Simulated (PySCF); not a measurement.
PySCF input (BP86/6-31G* (5d)):

```python
from pyscf import gto, dft

mol = gto.M(
    atom='''
    O    -0.22489627    1.19921299   -0.07691899
    C    -0.43632120    0.02838055   -0.00994382
    N     0.41790027   -0.99734550    0.06832224
    H     0.07146814   -1.93733424    0.11876215
    H     1.42032731   -0.84523444    0.07799705
    ''',
    basis='6-31g*',
    charge=0,
    spin=1,
    verbose=4,
)

mf = dft.UKS(mol, xc='bp86')
mf.grids.level = 3
mf.conv_tol = 1e-9
mf.max_cycle = 100
mf.max_memory = 1500
mf.kernel()
if not mf.converged:
    mf = mf.newton()
    mf.kernel(mf.make_rdm1())
mo, _, stable, _ = mf.stability(return_status=True)
if not stable:
    mf.kernel(mf.make_rdm1(mo, mf.mo_occ))
    stable = mf.stability(return_status=True)[2]
mf.dip_moment()
```

Output (at convergence, the LUMO printed on the alpha line is really the beta level next above the beta LUMO; the true alpha LUMO is at 0.0012 hartree):

```
PySCF version 2.14.0

[INPUT] verbose = 4
[INPUT] num. atoms = 5
[INPUT] num. electrons = 23
[INPUT] charge = 0
[INPUT] spin (= nelec alpha-beta = 2S) = 1
[INPUT] symmetry False subgroup None
[INPUT] Mole.unit = angstrom
[INPUT] Symbol           X                Y                Z      unit          X                Y                Z       unit  Magmom
[INPUT]  1 O     -0.224896270000   1.199212990000  -0.076918990000 AA   -0.424992356736   2.266184116121  -0.145355824878 Bohr   0.0
[INPUT]  2 C     -0.436321200000   0.028380550000  -0.009943820000 AA   -0.824527570342   0.053631466765  -0.018791096432 Bohr   0.0
[INPUT]  3 N      0.417900270000  -0.997345500000   0.068322240000 AA    0.789717057682  -1.884709846567   0.129110321817 Bohr   0.0
[INPUT]  4 H      0.071468140000  -1.937334240000   0.118762150000 AA    0.135055211232  -3.661031125342   0.224427937465 Bohr   0.0
[INPUT]  5 H      1.420327310000  -0.845234440000   0.077997050000 AA    2.684029623140  -1.597261602650   0.147393063024 Bohr   0.0

nuclear repulsion = 64.5683606638978
number of shells = 22
number of NR pGTOs = 89
number of NR cGTOs = 46
basis = 6-31g*
ecp = {}

******** <class 'pyscf.dft.uks.UKS'> ********
method = UKS
initial guess = minao
damping factor = 0
level_shift factor = 0
DIIS = <class 'pyscf.scf.diis.CDIIS'>
diis_start_cycle = 1
diis_space = 8
diis_damp = 0
SCF conv_tol = 1e-09
SCF conv_tol_grad = None
SCF max_cycles = 100
direct_scf = True
direct_scf_tol = 1e-13
number electrons alpha = 12  beta = 11
XC library pyscf.dft.libxc version 7.1.2
    S. Lehtola, C. Steigemann, M. J. T. Oliveira, and M. A. L. Marques,  SoftwareX 7, 1–5 (2018)
XC functionals = bp86
    A. D. Becke,  Phys. Rev. A 38, 3098 (1988)
    J. P. Perdew,  Phys. Rev. B 33, 8822 (1986)
    J. P. Perdew,  Phys. Rev. B 34, 7406–7406 (1986)
radial grids:
    Treutler-Ahlrichs [JCP 102, 346 (1995); DOI:10.1063/1.469408] (M4) radial grids

becke partition: Becke, JCP 88, 2547 (1988); DOI:10.1063/1.454033
pruning grids: <function nwchem_prune>
grids dens level: 3
symmetrized grids: False
atomic radii adjust function: <function treutler_atomic_radii_adjust>
small_rho_cutoff = 0
Set gradient conv threshold to 3.16228e-05
tot grids = 61720
init E= -169.609595991807
  alpha nocc = 12  HOMO = -0.189377471612127  LUMO = -0.0510912984363618
  beta  nocc = 11  HOMO = -0.32316225848249  LUMO = -0.189377471612127

WARN: HOMO -0.189377471612127 >= LUMO -0.189377471612127

cycle= 1 E= -169.102987270084  delta_E= 0.507  |g|= 0.56  |ddm|= 1.77
  alpha nocc = 12  HOMO = -0.0276878041925914  LUMO = 0.0637908853062545
  beta  nocc = 11  HOMO = -0.155010449886472  LUMO = -0.00738680226108634
  HOMO = -0.0276878041926  LUMO = -0.00738680226109  gap/eV = 0.55242
cycle= 2 E= -167.804068050736  delta_E=  1.3  |g|= 1.74  |ddm|= 2.93
  alpha nocc = 12  HOMO = -0.131090337522195  LUMO = 0.0432293839847655
  beta  nocc = 11  HOMO = -0.216842944800896  LUMO = -0.0710983836050203
  HOMO = -0.131090337522  LUMO = -0.071098383605  gap/eV = 1.63246
cycle= 3 E= -169.208027738981  delta_E= -1.4  |g|= 0.225  |ddm|= 2.65
  alpha nocc = 12  HOMO = -0.153610090829952  LUMO = 0.0165810564484596
  beta  nocc = 11  HOMO = -0.264562428160287  LUMO = -0.0928974746055791
  HOMO = -0.15361009083  LUMO = -0.0928974746056  gap/eV = 1.65207
cycle= 4 E= -169.225497441255  delta_E= -0.0175  |g|= 0.121  |ddm|= 0.264
  alpha nocc = 12  HOMO = -0.158930556953764  LUMO = 0.0144026093670004
  beta  nocc = 11  HOMO = -0.251870231221468  LUMO = -0.0967546148893899
  HOMO = -0.158930556954  LUMO = -0.0967546148894  gap/eV = 1.69189
cycle= 5 E= -169.231117860935  delta_E= -0.00562  |g|= 0.0349  |ddm|= 0.107
  alpha nocc = 12  HOMO = -0.151325249654802  LUMO = 0.0216529971958166
  beta  nocc = 11  HOMO = -0.249505574625468  LUMO = -0.0892186377247248
  HOMO = -0.151325249655  LUMO = -0.0892186377247  gap/eV = 1.69001
cycle= 6 E= -169.231706349036  delta_E= -0.000588  |g|= 0.00838  |ddm|= 0.0463
  alpha nocc = 12  HOMO = -0.151979499462022  LUMO = 0.0209059707926342
  beta  nocc = 11  HOMO = -0.249720578453452  LUMO = -0.0898389885110857
  HOMO = -0.151979499462  LUMO = -0.0898389885111  gap/eV = 1.69093
cycle= 7 E= -169.231742552935  delta_E= -3.62e-05  |g|= 0.00177  |ddm|= 0.0113
  alpha nocc = 12  HOMO = -0.152028392392105  LUMO = 0.0209408390911463
  beta  nocc = 11  HOMO = -0.249703073331108  LUMO = -0.0898455387232224
  HOMO = -0.152028392392  LUMO = -0.0898455387232  gap/eV = 1.69208
cycle= 8 E= -169.231743941905  delta_E= -1.39e-06  |g|= 0.000333  |ddm|= 0.00189
  alpha nocc = 12  HOMO = -0.152048765274087  LUMO = 0.0209148553782708
  beta  nocc = 11  HOMO = -0.249738130524888  LUMO = -0.0898563497254283
  HOMO = -0.152048765274  LUMO = -0.0898563497254  gap/eV = 1.69234
cycle= 9 E= -169.231744003207  delta_E= -6.13e-08  |g|= 4.13e-05  |ddm|= 0.000483
  alpha nocc = 12  HOMO = -0.152047419426338  LUMO = 0.0209140984153429
  beta  nocc = 11  HOMO = -0.249734077001163  LUMO = -0.0898546186105462
  HOMO = -0.152047419426  LUMO = -0.0898546186105  gap/eV = 1.69235
cycle= 10 E= -169.231744004845  delta_E= -1.64e-09  |g|= 1.26e-05  |ddm|= 6.78e-05
  alpha nocc = 12  HOMO = -0.152048411456278  LUMO = 0.0209114526297043
  beta  nocc = 11  HOMO = -0.249733852433944  LUMO = -0.0898558087878838
  HOMO = -0.152048411456  LUMO = -0.0898558087879  gap/eV = 1.69235
cycle= 11 E= -169.231744005022  delta_E= -1.77e-10  |g|= 3.02e-06  |ddm|= 2.97e-05
  alpha nocc = 12  HOMO = -0.152047879882786  LUMO = 0.0209117390606308
  beta  nocc = 11  HOMO = -0.249733991186161  LUMO = -0.0898554080809295
  HOMO = -0.152047879883  LUMO = -0.0898554080809  gap/eV = 1.69234
Extra cycle  E= -169.231744005018  delta_E= 3.24e-12  |g|= 4.6e-06  |ddm|= 8.72e-06
converged SCF energy = -169.231744005018  <S^2> = 0.75170284  2S+1 = 2.0017021
uhf_internal: lowest eigs of H = [0.29526949 0.3171907  0.39637466]
<class 'pyscf.dft.uks.UKS'> wavefunction is stable in the internal stability analysis
Dipole moment(X, Y, Z, Debye):  1.51810, -3.16021,  0.22014
```
